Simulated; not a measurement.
# CH4 (methane): a first try and a second

Wanted: the energy of CH4 (methane), CCSDT(Q)/B/cc-pVDZ (sfX2C, density fitting with cc-pVTZ-jkfit, aug-cc-pVTZ-rifit for correlation, accuracy low).

Program for the calculation: unnamed code.

6 further runs of the same task are left out: 2 for a known fault of the program, 4 set aside as unsound or not needed.

**What is known from experiment.**

For the antisymmetric C–H stretch $\nu_3$ of CH$_4$, operando infrared (DRIFTS) spectra give $3016\ \mathrm{cm^{-1}}$ at 503 K for product gas over a Ni–Ga/SiO$_2$ catalyst [1]. The methane band followed over Pd/CeO$_2$ at 473 K in an electric field is at $3016.6\ \mathrm{cm^{-1}}$ [2]. Raman spectra of a natural gas mixture enclosed in fluorite, at room temperature, put $\nu_3$ at $3013\ \mathrm{cm^{-1}}$, as a weak, broad peak [3]; that breadth may account for the difference. The same spectra show the symmetric stretch $\nu_1$ at $2911\ \mathrm{cm^{-1}}$ and the overtone $2\nu_2$ at $3064\ \mathrm{cm^{-1}}$ [3]. This $\nu_1$ is a few wavenumbers below the usual value for dilute methane.

Anharmonicity decides the comparison for the stretches: it lowers them by roughly 4 % from their harmonic values, far more than the spread in $\nu_3$.

The bend $\nu_2$ appears near $1535\ \mathrm{cm^{-1}}$ in coherent Raman spectra at room temperature and atmospheric pressure. This is the centre of an unresolved Q branch, which moves by about $5\ \mathrm{cm^{-1}}$ either way with probe delay [6], so it tests a calculated bend only to within several wavenumbers.

The rotational constants come from high-resolution infrared spectra of deuterated species and need the matching isotopic masses. In the ground vibrational state, $B_0$ is $3.880\ \mathrm{cm^{-1}}$ for CH$_3$D and $3.278 \pm 0.001\ \mathrm{cm^{-1}}$ for CD$_3$H [4]. For CH$_2$D$_2$, $A_0$, $B_0$ and $C_0$ are 4.303, 3.504 and $3.049\ \mathrm{cm^{-1}}$ [5]. The upper state of its C-type band, tentatively assigned as $\nu_3+\nu_6$, has $A$, $B$ and $C$ of 4.255, 3.590 and $3.151\ \mathrm{cm^{-1}}$ [5]; these do not describe the ground-state structure.

At the carbon K-edge, X-ray absorption of neutral CH$_4$ is strongest at 288.0 eV, assigned to C1s→3p. A weak feature at 287.0 eV is assigned to C1s→3s, made visible by vibronic coupling, and C1s→3d absorption begins at 288.7 eV, where the higher $n$p structure ends [7]. A dipole calculation at the fixed tetrahedral geometry gives the 3s line no intensity, so only its energy can be compared, and the measured peak includes vibrational excitation on top of the electronic transition.

Sources

[1] "Structure and Role of a Ga-Promoter in Ni-Based Catalysts for the Selective Hydrogenation of CO2 to Methanol" (2024, doi:10.1021/jacsau.3c00677)
[2] "Surface Protonics Promotes Catalysis" (2016, doi:10.1038/srep38007)
[3] "Phase transitions in natural C-O-H-N-S fluid inclusions - implications for gas mixtures and the behavior of solid H2S at low temperatures" (2021, doi:10.1038/s41467-021-27269-6)
[4] "Some Vibrational-Rotational Bands of Deuterated Methanes" (1959, doi:10.6028/jres.063A.007)
[5] "Analysis of Two Infrared Bands of CH2D2" (1963, doi:10.6028/jres.067A.004)
[6] "The ro-vibrational $\nu_2$ mode spectrum of methane investigated by ultrabroadband coherent Raman spectroscopy" (2023, arXiv:2307.12740)
[7] "Few-femtosecond electronic and structural rearrangements of CH$_4^+$ driven by the Jahn-Teller effect" (2023, arXiv:2311.14013)

This is context; the session makes no direct comparison.

**1. The structure to begin with**

The species is CH4 (5 atoms), meant as a singlet with charge 0. SMILES: `C`. The shape is that of a PBE0-D4/def2-TZVP optimisation.

Bond lengths: C1–H2 1.090 Å, C1–H3 1.090 Å, C1–H4 1.090 Å, C1–H5 1.090 Å. Angles: H2–C1–H3 109.5°, H2–C1–H4 109.5°, H2–C1–H5 109.5°, H3–C1–H4 109.5°, H3–C1–H5 109.5°, H4–C1–H5 109.5°.

**2. First attempt**

Contents of in.yaml:

```yaml
crystal:
  periodic: [false, false, false]
  atoms:
    - symbol: C
      position_ang: [0.000000, -0.000000, -0.000000]
    - symbol: H
      position_ang: [0.159000, -0.243200, 1.050200]
    - symbol: H
      position_ang: [-1.006700, 0.395200, -0.132900]
    - symbol: H
      position_ang: [0.119700, -0.899500, -0.603300]
    - symbol: H
      position_ang: [0.728100, 0.747400, -0.313900]
basis:
  gaussian:
    orbitals: cc-pVDZ
    fitting:
      mean_field: cc-pVTZ-jkfit
      correlation: aug-cc-pVTZ-rifit.json
magnetization:
  spin_polarized: true
  initial_magnetization: 6
hamiltonian:
  pseudopotentials:
    relativity: scalar
correlation:
  method: ccsdt_q_b
  electrons: outside_noble_gas
  diis_vectors: 2
accuracy: low
scf:
  lower_state_search: standard
```

Launch:

```console
dft run in.yaml --threads 1 --pin off --max-ram 2610MiB --events-out events.jsonl --progress --plain --runs-dir runs
```

Output:

```text
Warning: RAYON_NUM_THREADS=1 ignored (pool sized by the plan → 1); use --threads N
[... 39 lines left out ...]
1 core orbitals not correlated: weight in the atoms' cores, before any rotation towards them, 1.000 or more for the frozen orbitals, at most 0.000 for the correlated occupied ones
[... 70 lines left out ...]
Total energy: -1063.58242087 eV, -39.0859330449 hartree
Relativity: scalar
```

Wall time 26 s (1 thread of Arm Neoverse V1, shared host); peak memory 0.22 GiB.

**3. What went wrong**

The program ended normally, but the settings are unsound, so its numbers aren't properties of the molecule.

The fault: the spin state typed doesn't suit the molecule. To mend it: multiplicity 1 in place of 7.

**4. Try two**

in.yaml: that of step 2 with these lines changed.

```diff
@@ -1 +1,7 @@
+basis:
+  gaussian:
+    orbitals: cc-pVDZ
+    fitting:
+      mean_field: cc-pVTZ-jkfit
+      correlation: aug-cc-pVTZ-rifit.json
 crystal:
@@ -13,11 +19,2 @@
       position_ang: [0.728100, 0.747400, -0.313900]
-basis:
-  gaussian:
-    orbitals: cc-pVDZ
-    fitting:
-      mean_field: cc-pVTZ-jkfit
-      correlation: aug-cc-pVTZ-rifit.json
-magnetization:
-  spin_polarized: true
-  initial_magnetization: 6
 hamiltonian:
@@ -32 +29,3 @@
   lower_state_search: standard
+output:
+  orbitals: {seedname: orbitals}
```

Launch:

```console
dft run in.yaml --threads 1 --pin off --max-ram 2610MiB --events-out events.jsonl --progress --plain --runs-dir runs
```

Output:

```text
Warning: RAYON_NUM_THREADS=1 ignored (pool sized by the plan → 1); use --threads N
Functional definition: HF
  name "HF"
  exchange = exact_x
  correlation = 0
199 factors; integrals over basis functions are off by at most 3.8e-2 eV
290 factors; integrals over basis functions are off by at most 6.7e-3 eV
mean field evaluation 1: about -1093.3247 eV, gradient 1.9e1 eV
mean field evaluation 2: about -1094.1338 eV, gradient 6.3e0 eV
mean field evaluation 4: about -1094.2449 eV, gradient 1.4e-1 eV
mean field evaluation 8: about -1094.1338 eV, gradient 6.3e0 eV
mean field -1094.24494971 eV, -40.2127601961 hartree, gradient 2.4e-7 eV, S^2 0.000000; 0 other end points of the search recorded, 0 dependent functions left out
1 core orbitals not correlated: weight in the atoms' cores, before any rotation towards them, 1.000 or more for the frozen orbitals, at most 0.000 for the correlated occupied ones
reference -1094.24494971 eV, -40.2127601961 hartree; 4, 4 occupied and 29, 29 virtual orbitals, 290 factors
second order -4.38703015 eV of doubles, -0.00000000 eV of singles
cycle   1  -4.86725108 eV  change   -4.8e-1 eV  update   4.7e-2
cycle   2  -5.11325501 eV  change   -2.5e-1 eV  update   1.7e-2
cycle   3  -5.13885568 eV  change   -2.6e-2 eV  update   4.4e-3
cycle   4  -5.14003808 eV  change   -1.2e-3 eV  update   1.2e-3
cycle   5  -5.13863034 eV  change    1.4e-3 eV  update   4.3e-4
cycle   6  -5.13819879 eV  change    4.3e-4 eV  update   1.2e-4
cycle   7  -5.13800446 eV  change    1.9e-4 eV  update   3.8e-5
cycle   8  -5.13797854 eV  change    2.6e-5 eV  update   1.2e-5
cycle   9  -5.13797120 eV  change    7.3e-6 eV  update   4.5e-6
cycle  10  -5.13796948 eV  change    1.7e-6 eV  update   2.0e-6
cycle  11  -5.13796813 eV  change    1.3e-6 eV  update   7.3e-7
cycle  12  -5.13796794 eV  change    1.9e-7 eV  update   2.9e-7
perturbative correction -0.00397488 eV, -0.0001460741 hartree
Total energy: -1099.38689253 eV, -40.4017231094 hartree
Relativity: scalar
```

It took 2 s on 1 thread of Arm Neoverse V1, shared host; peak memory 0.21 GiB.

**5. Results**

Level: CCSDT(Q)/B/cc-pVDZ (sfX2C, density fitting with cc-pVTZ-jkfit, aug-cc-pVTZ-rifit for correlation, accuracy low).

```
                                  quantity         value
                              total energy  -40.40172 Eh
       HOMO energy (Hartree–Fock orbitals)     -14.76 eV
       LUMO energy (Hartree–Fock orbitals)       5.25 eV
     HOMO–LUMO gap (Hartree–Fock orbitals)      20.01 eV
correlation energy (1 core orbital frozen)    -189.0 mEh
                             T1 diagnostic         0.005
```

The accuracy setting is loose, so the last digits carry no meaning.
